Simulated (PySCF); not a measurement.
PySCF input (M06-2X/def2-TZVPD):

```python
from pyscf import gto, scf, dft

mol = gto.M(
    atom='''
    C    -0.00606224   -0.08532816   -1.27779952
    C    -0.01196846    0.00039183   -0.00961282
    H     0.06598111    0.81576917   -1.88655018
    H    -0.09649583   -1.05817381   -1.76064226
    O     0.10755480    0.07163896    1.20502751
    H    -0.72173954    0.17891092    1.73144643
    ''',
    basis='def2-tzvpd',
    charge=1,
    spin=0,
    verbose=4,
)

mf = dft.RKS(mol, xc='m062x').density_fit(auxbasis='def2-universal-jkfit')
mf.grids.level = 4
mf.conv_tol = 1e-9
mf.max_cycle = 100
mf.max_memory = 1500
mf.kernel()
if not mf.converged:
    mf = mf.newton()
    mf.kernel(mf.make_rdm1())
mf.analyze()
```

Output:

```
PySCF version 2.14.0

[INPUT] verbose = 4
[INPUT] num. atoms = 6
[INPUT] num. electrons = 22
[INPUT] charge = 1
[INPUT] spin (= nelec alpha-beta = 2S) = 0
[INPUT] symmetry False subgroup None
[INPUT] Mole.unit = angstrom
[INPUT] Symbol           X                Y                Z      unit          X                Y                Z       unit  Magmom
[INPUT]  1 C     -0.006062240000  -0.085328160000  -1.277799520000 AA   -0.011455973301  -0.161246853113  -2.414691134901 Bohr   0.0
[INPUT]  2 C     -0.011968460000   0.000391830000  -0.009612820000 AA   -0.022617111533   0.000740451387  -0.018165597085 Bohr   0.0
[INPUT]  3 H      0.065981110000   0.815769170000  -1.886550180000 AA    0.124686227295   1.541580312164  -3.565063160449 Bohr   0.0
[INPUT]  4 H     -0.096495830000  -1.058173810000  -1.760642260000 AA   -0.182350690863  -1.999658693088  -3.327131674735 Bohr   0.0
[INPUT]  5 O      0.107554800000   0.071638960000   1.205027510000 AA    0.203249115382   0.135378014249   2.277171966467 Bohr   0.0
[INPUT]  6 H     -0.721739540000   0.178910920000   1.731446430000 AA   -1.363890063870   0.338092639494   3.271959552056 Bohr   0.0

nuclear repulsion = 65.1035003470458
number of shells = 55
number of NR pGTOs = 192
number of NR cGTOs = 141
basis = def2-tzvpd
ecp = {}

******** <class 'pyscf.df.df_jk.DFRKS'> ********
method = DFRKS
initial guess = minao
damping factor = 0
level_shift factor = 0
DIIS = <class 'pyscf.scf.diis.CDIIS'>
diis_start_cycle = 1
diis_space = 8
diis_damp = 0
SCF conv_tol = 1e-09
SCF conv_tol_grad = None
SCF max_cycles = 100
direct_scf = False
XC library pyscf.dft.libxc version 7.1.2
    S. Lehtola, C. Steigemann, M. J. T. Oliveira, and M. A. L. Marques,  SoftwareX 7, 1–5 (2018)
XC functionals = m062x
    Y. Zhao and D. G. Truhlar,  Theor. Chem. Acc. 120, 215 (2008)
    Y. Zhao and D. G. Truhlar,  Theor. Chem. Acc. 120, 215 (2008)
radial grids:
    Treutler-Ahlrichs [JCP 102, 346 (1995); DOI:10.1063/1.469408] (M4) radial grids

becke partition: Becke, JCP 88, 2547 (1988); DOI:10.1063/1.454033
pruning grids: <function nwchem_prune>
grids dens level: 4
symmetrized grids: False
atomic radii adjust function: <function treutler_atomic_radii_adjust>
small_rho_cutoff = 0
Set gradient conv threshold to 3.16228e-05
Initial guess from minao.
tot grids = 132600
******** <class 'pyscf.df.df.DF'> ********
auxbasis = def2-universal-jkfit
init E= -153.737994747992
  HOMO = -0.298975264571531  LUMO = -0.0792291974479156  gap/eV = 5.97960
cycle= 1 E= -152.788127286893  delta_E= 0.95  |g|= 0.51  |ddm|= 2.03
  HOMO = -0.652287672303991  LUMO = -0.358177188595992  gap/eV = 8.00315
[...]
cycle= 10 E= -152.854929581796  delta_E= -1.43e-10  |g|= 4.2e-06  |ddm|= 6.04e-05
  HOMO = -0.613609454621038  LUMO = -0.281012511882039  gap/eV = 9.05042
Extra cycle  E= -152.854929581803  delta_E= -6.48e-12  |g|= 2.71e-06  |ddm|= 2.13e-05
converged SCF energy = -152.854929581803
**** SCF Summaries ****
Total Energy =                        -152.854929581802594
Nuclear Repulsion Energy =              65.103500347045838
One-electron Energy =                 -328.995500371112371
Two-electron Energy =                  111.037070442263939
Two-electron Coulomb Energy =          131.172157615352035
DFT Exchange-Correlation Energy =      -20.135087173088095
HOMO-LUMO gap [eV] =                     9.050423797942726
**** MO energy ****
MO #1   energy= -20.0205648917955  occ= 2
MO #2   energy= -10.9526021555242  occ= 2
MO #3   energy= -10.8218666371774  occ= 2
MO #4   energy= -1.56309864357855  occ= 2
MO #5   energy= -1.15828638303846  occ= 2
MO #6   energy= -1.03351472922096  occ= 2
MO #7   energy= -0.868353055962668 occ= 2
MO #8   energy= -0.841871789813808 occ= 2
MO #9   energy= -0.830104715465512 occ= 2
MO #10  energy= -0.74899425505679  occ= 2
MO #11  energy= -0.613609454621038 occ= 2
MO #12  energy= -0.281012511882039 occ= 0
MO #13  energy= -0.202831763120344 occ= 0
MO #14  energy= -0.190568041191274 occ= 0
MO #15  energy= -0.128625893148083 occ= 0
MO #16  energy= -0.104474587959451 occ= 0
MO #17  energy= -0.0947360862042826 occ= 0
MO #18  energy= -0.0802446239832779 occ= 0
MO #19  energy= -0.0586095659919803 occ= 0
MO #20  energy= -0.0508520971406445 occ= 0
MO #21  energy= -0.0415441821123287 occ= 0
MO #22  energy= -0.0263149296514243 occ= 0
MO #23  energy= -0.0215493064440326 occ= 0
MO #24  energy= 0.0134517962751945 occ= 0
MO #25  energy= 0.0231116254414758 occ= 0
MO #26  energy= 0.0408399773800557 occ= 0
MO #27  energy= 0.0641504962383599 occ= 0
MO #28  energy= 0.0696184339567838 occ= 0
MO #29  energy= 0.0740483903988697 occ= 0
MO #30  energy= 0.0940165892804118 occ= 0
MO #31  energy= 0.112730901405553  occ= 0
MO #32  energy= 0.118633656035548  occ= 0
MO #33  energy= 0.123284507347015  occ= 0
MO #34  energy= 0.144721366432996  occ= 0
MO #35  energy= 0.146331463919347  occ= 0
MO #36  energy= 0.14995468477932   occ= 0
MO #37  energy= 0.168519667399623  occ= 0
MO #38  energy= 0.17072596725706   occ= 0
MO #39  energy= 0.199036329542897  occ= 0
MO #40  energy= 0.213322548177423  occ= 0
MO #41  energy= 0.22698417990143   occ= 0
MO #42  energy= 0.234098392091034  occ= 0
MO #43  energy= 0.256204497260281  occ= 0
MO #44  energy= 0.270634127574494  occ= 0
MO #45  energy= 0.274225187331538  occ= 0
MO #46  energy= 0.314056310882535  occ= 0
MO #47  energy= 0.332229404394682  occ= 0
MO #48  energy= 0.338947845068153  occ= 0
MO #49  energy= 0.368753085517002  occ= 0
MO #50  energy= 0.378703136963556  occ= 0
MO #51  energy= 0.400797268683892  occ= 0
MO #52  energy= 0.428746217058112  occ= 0
MO #53  energy= 0.462524663231019  occ= 0
MO #54  energy= 0.512554558707443  occ= 0
MO #55  energy= 0.521279098708891  occ= 0
MO #56  energy= 0.532421919000303  occ= 0
MO #57  energy= 0.540299233909049  occ= 0
MO #58  energy= 0.571938470747639  occ= 0
MO #59  energy= 0.591350038534155  occ= 0
MO #60  energy= 0.619371758340761  occ= 0
MO #61  energy= 0.639551984960531  occ= 0
MO #62  energy= 0.663658986660064  occ= 0
MO #63  energy= 0.711551111864325  occ= 0
MO #64  energy= 0.725123395595745  occ= 0
MO #65  energy= 0.772403521600714  occ= 0
MO #66  energy= 0.792932661732592  occ= 0
MO #67  energy= 0.86766054759407   occ= 0
MO #68  energy= 0.918550456844766  occ= 0
MO #69  energy= 0.957931563286781  occ= 0
MO #70  energy= 1.07138259630375   occ= 0
MO #71  energy= 1.07396896900309   occ= 0
MO #72  energy= 1.16440049574717   occ= 0
MO #73  energy= 1.32519657456256   occ= 0
MO #74  energy= 1.35919482871258   occ= 0
MO #75  energy= 1.36522608910231   occ= 0
MO #76  energy= 1.41550267392123   occ= 0
MO #77  energy= 1.4952186884727    occ= 0
MO #78  energy= 1.54187710181629   occ= 0
MO #79  energy= 1.59399656019869   occ= 0
MO #80  energy= 1.62363860625247   occ= 0
MO #81  energy= 1.6571828825623    occ= 0
MO #82  energy= 1.7023818132752    occ= 0
MO #83  energy= 1.70324155797718   occ= 0
MO #84  energy= 1.73234391429732   occ= 0
MO #85  energy= 1.75376250740804   occ= 0
MO #86  energy= 1.78716824382473   occ= 0
MO #87  energy= 1.91180261014261   occ= 0
MO #88  energy= 1.97120573125059   occ= 0
MO #89  energy= 2.06458605249711   occ= 0
MO #90  energy= 2.10622980329074   occ= 0
MO #91  energy= 2.11128709063643   occ= 0
MO #92  energy= 2.21893452223166   occ= 0
MO #93  energy= 2.31628473593835   occ= 0
MO #94  energy= 2.34970759404936   occ= 0
MO #95  energy= 2.36936333992204   occ= 0
MO #96  energy= 2.37473386202015   occ= 0
MO #97  energy= 2.4203138318433    occ= 0
MO #98  energy= 2.47158411842031   occ= 0
MO #99  energy= 2.49788230591058   occ= 0
MO #100 energy= 2.56858504162893   occ= 0
MO #101 energy= 2.58124333971218   occ= 0
MO #102 energy= 2.70804544748416   occ= 0
MO #103 energy= 2.76314011520956   occ= 0
MO #104 energy= 2.79364902169668   occ= 0
MO #105 energy= 2.8299790665004    occ= 0
MO #106 energy= 2.85775578043848   occ= 0
MO #107 energy= 2.91027291797676   occ= 0
[...]
```

It need not be the lowest isomer of its formula.
